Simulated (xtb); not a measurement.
xtb input (GFN2-xTB):

```bash
xtb mol.xyz --gfn 2 --ohess tight --chrg -1 --uhf 0
```
mol.xyz:
```
10

C      0.02740194    -0.65393602    -0.02209514
C      1.52039226    -0.29928051    -0.02806938
C     -0.85480886     0.51761957    -0.01576213
H     -0.18664874    -1.29975768     0.91265032
H     -0.19689432    -1.33202407    -0.89821734
Cl    -2.56805246     0.12406964     0.02594710
H      1.73864705     0.32180863    -0.85357150
H      1.81108897     0.32582105     0.85253339
H     -0.65046925     1.18918808     0.91098151
H     -0.69434056     1.14270846    -0.87941765
```

Output:

```
-----------------------------------------------------------
     |                   =====================                   |
     |                           x T B                           |
     |                   =====================                   |
     |                         S. Grimme                         |
     |          Mulliken Center for Theoretical Chemistry        |
     |                    University of Bonn                     |
      -----------------------------------------------------------

   xtb is free software: you can redistribute it and/or modify it under
   the terms of the GNU Lesser General Public License as published by
   the Free Software Foundation, either version 3 of the License, or
   (at your option) any later version.

   xtb is distributed in the hope that it will be useful,
   but WITHOUT ANY WARRANTY; without even the implied warranty of
   MERCHANTABILITY or FITNESS FOR A PARTICULAR PURPOSE.  See the
   GNU Lesser General Public License for more details.

   Cite this work as:
   * C. Bannwarth, E. Caldeweyher, S. Ehlert, A. Hansen, P. Pracht,
     J. Seibert, S. Spicher, S. Grimme, WIREs Comput. Mol. Sci., 2020, 11,
     e01493. DOI: 10.1002/wcms.1493

   for GFN2-xTB:
   * C. Bannwarth, S. Ehlert and S. Grimme., J. Chem. Theory Comput., 2019,
     15, 1652-1671. DOI: 10.1021/acs.jctc.8b01176
   for GFN1-xTB:
   * S. Grimme, C. Bannwarth, P. Shushkov, J. Chem. Theory Comput., 2017,
     13, 1989-2009. DOI: 10.1021/acs.jctc.7b00118
   for GFN0-xTB:
   * P. Pracht, E. Caldeweyher, S. Ehlert, S. Grimme, ChemRxiv, 2019, preprint.
     DOI: 10.26434/chemrxiv.8326202.v1
   for GFN-FF:
   * S. Spicher and S. Grimme, Angew. Chem. Int. Ed., 2020, 59, 15665-15673.
     DOI: 10.1002/anie.202004239

   for ALPB and GBSA implicit solvation:
   * S. Ehlert, M. Stahn, S. Spicher, S. Grimme, J. Chem. Theory Comput.,
     2021, 17, 4250-4261. DOI: 10.1021/acs.jctc.1c00471

   for ddCOSMO and CPCM-X implicit solvation:
   * M. Stahn, S. Ehlert, S. Grimme, J. Phys. Chem. A,
     2023, XX, XXXX-XXXX. DOI: 10.1021/acs.jpca.3c04382

   for DFT-D4:
   * E. Caldeweyher, C. Bannwarth and S. Grimme, J. Chem. Phys., 2017,
     147, 034112. DOI: 10.1063/1.4993215
   * E. Caldeweyher, S. Ehlert, A. Hansen, H. Neugebauer, S. Spicher,
     C. Bannwarth and S. Grimme, J. Chem. Phys., 2019, 150, 154122.
     DOI: 10.1063/1.5090222
   * E. Caldeweyher, J.-M. Mewes, S. Ehlert and S. Grimme, Phys. Chem. Chem. Phys.
     2020, 22, 8499-8512. DOI: 10.1039/D0CP00502A

   for sTDA-xTB:
   * S. Grimme and C. Bannwarth, J. Chem. Phys., 2016, 145, 054103.
     DOI: 10.1063/1.4959605

   in the mass-spec context:
   * V. Asgeirsson, C. Bauer and S. Grimme, Chem. Sci., 2017, 8, 4879.
[...]
     #   Z          #   Z                                           value/Å
     1   6 C        2   6 C                                       1.4978998 (max)
     1   6 C        3   6 C                                       1.4955008
     2   6 C        3   6 C                                       1.4955650
     1   6 C        4   1 H                                       1.0788586 (min)
     1   6 C        5   1 H                                       1.0829929
     2   6 C        7   1 H                                       1.0830849
     2   6 C        8   1 H                                       1.0791662
     3   6 C        9   1 H                                       1.0820074
     3   6 C       10   1 H                                       1.0814093

 * 2 distinct bonds (by element types)

   Z      Z             #   av. dist./Å        max./Å        min./Å
   1 H    6 C           6     1.0812532     1.0830849     1.0788586
   6 C    6 C           3     1.4963219     1.4978998     1.4955008

           -------------------------------------------------
          |               Frequency Printout                |
           -------------------------------------------------
 projected vibrational frequencies (cm⁻¹)
eigval :       -0.00    -0.00    -0.00     0.00     0.00     0.00
eigval :       58.43    80.08   113.11   778.18   779.93   860.05
eigval :      975.93   980.62  1062.63  1072.35  1105.55  1126.24
eigval :     1167.43  1174.37  1302.78  1437.10  1445.81  1500.40
eigval :     3036.46  3041.39  3052.19  3078.22  3092.25  3105.24
 reduced masses (amu)
   1: 21.18   2: 17.27   3: 29.64   4: 16.54   5: 17.86   6: 16.39   7: 16.43   8:  9.04
   9: 15.88  10:  1.23  11:  1.13  12:  1.45  13:  9.72  14:  8.01  15:  4.37  16:  5.09
  17:  3.35  18:  1.25  19:  4.78  20:  4.70  21:  6.94  22:  2.07  23:  2.03  24:  5.52
  25:  1.78  26:  1.77  27:  1.52  28:  1.97  29:  1.74  30:  1.95
 IR intensities (km·mol⁻¹)
   1: 11.51   2:  6.75   3: 20.00   4:  5.06   5:  9.17   6:  7.30   7:  9.99   8:  0.71
   9: 21.98  10:  0.12  11:  0.21  12:  0.08  13:  7.34  14:  1.34  15:  0.27  16:  0.14
  17:  0.14  18:  0.06  19:  7.71  20:  0.16  21:  1.68  22:  0.89  23:  2.95  24:  1.21
  25: 47.95  26:232.29  27: 57.35  28: 39.37  29: 25.02  30: 71.90
 Raman intensities (Ä⁴*amu⁻¹)
   1:  0.00   2:  0.00   3:  0.00   4:  0.00   5:  0.00   6:  0.00   7:  0.00   8:  0.00
   9:  0.00  10:  0.00  11:  0.00  12:  0.00  13:  0.00  14:  0.00  15:  0.00  16:  0.00
  17:  0.00  18:  0.00  19:  0.00  20:  0.00  21:  0.00  22:  0.00  23:  0.00  24:  0.00
  25:  0.00  26:  0.00  27:  0.00  28:  0.00  29:  0.00  30:  0.00
 output can be read by thermo (or use thermo option).
 writing <g98.out> molden fake output.
 recommended (thermochemical) frequency scaling factor: 1.0
           -------------------------------------------------
          |             Thermodynamic Functions             |
           -------------------------------------------------

cs  symmetry found (for desy threshold:  0.10E+00) used in thermo

          ...................................................
          :                      SETUP                      :
          :.................................................:
          :  # frequencies                          24      :
          :  # imaginary freq.                       0      :
          :  linear?                             false      :
          :  only rotor calc.                    false      :
          :  symmetry                               cs      :
          :  rotational number                       1      :
Note: The following floating-point exceptions are signalling: IEEE_UNDERFLOW_FLAG IEEE_DENORMAL
normal termination of xtb
          :  scaling factor                  1.0000000      :
          :  rotor cutoff                   50.0000000 cm⁻¹ :
          :  imag. cutoff                  -20.0000000 cm⁻¹ :
          :.................................................:

    mode    ω/cm⁻¹     T·S(HO)/kcal·mol⁻¹    T·S(FR)/kcal·mol⁻¹   T·S(vib)
   ------------------------------------------------------------------------
       1     58.43    -1.34452 ( 65.09%)    -1.01004 ( 34.91%)    -1.22777
       2     80.08    -1.15949 ( 86.81%)    -0.91677 ( 13.19%)    -1.12747
       3    113.11    -0.95851 ( 96.32%)    -0.81454 (  3.68%)    -0.95322
   ------------------------------------------------------------------------

   temp. (K)  partition function   enthalpy   heat capacity  entropy
                                   cal/mol     cal/K/mol   cal/K/mol   J/K/mol
 298.15  VIB   33.8                 1746.134     10.110     12.336
         ROT  0.149E+06              888.752      2.981     26.652
         INT  0.504E+07             2634.886     13.091     38.988
         TR   0.661E+27             1481.254      4.968     38.942
         TOT                        4116.1400    18.0587    77.9299   326.0587

       T/K    H(0)-H(T)+PV         H(T)/Eh          T*S/Eh         G(T)/Eh
   ------------------------------------------------------------------------
    298.15    0.655949E-02    0.872676E-01    0.370270E-01    0.502406E-01
   ------------------------------------------------------------------------

         :::::::::::::::::::::::::::::::::::::::::::::::::::::
         ::                  THERMODYNAMIC                  ::
         :::::::::::::::::::::::::::::::::::::::::::::::::::::
         :: total free energy         -14.187955488853 Eh   ::
         ::.................................................::
         :: total energy              -14.238196061080 Eh   ::
         :: zero point energy           0.080708094274 Eh   ::
         :: G(RRHO) w/o ZPVE           -0.030467522047 Eh   ::
         :: G(RRHO) contrib.            0.050240572227 Eh   ::
         :::::::::::::::::::::::::::::::::::::::::::::::::::::

optimized geometry written to: xtbopt.xyz

           -------------------------------------------------
          | TOTAL ENERGY              -14.238196061080 Eh   |
          | TOTAL ENTHALPY            -14.150928480120 Eh   |
          | TOTAL FREE ENERGY         -14.187955488853 Eh   |
          | GRADIENT NORM               0.000305046018 Eh/α |
          | HOMO-LUMO GAP               6.983561028479 eV   |
           -------------------------------------------------

------------------------------------------------------------------------
------------------------------------------------------------------------
 total:
 SCF:
 ANC optimizer:
 analytical hessian:
```
